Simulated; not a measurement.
BeO (wurtzite, P6_3mc) is relaxed with LDA in a plane-wave PAW code. What lattice parameters of the conventional cell result?

a = 2.665 Å, c = 4.329 Å.

Give the free coordinates with the occupied sites.

In one choice of origin and axes:

| atom | site | symmetry | x | y | z |
|---|---|---|---|---|---|
| Be | 2b | 3m. | 0.3333 | 0.6667 | 0.0000 |
| O | 2b | 3m. | 0.3333 | 0.6667 | 0.3775 |

Is it a metal or does it have a gap at this level?

A gap of 7.94 eV, direct.

Measured, for comparison: gap (eV) 11.29 [Γ/Γ; static lattice; as given in Anna Miglio, Véronique Brousseau-Couture, Emile Godbout et al., npj Computational Materials (2020), arXiv:2011.12765] against 7.94. The calculation is for a static lattice.

Symmetry was held in the LDA relaxation; phonons on a q-mesh show no instability.

Potentials: the earlier of the program's two PAW sets. The files were generated under PBE; for other functionals the program regenerates the frozen cores, and for LDA and PBEsol the local potential too.
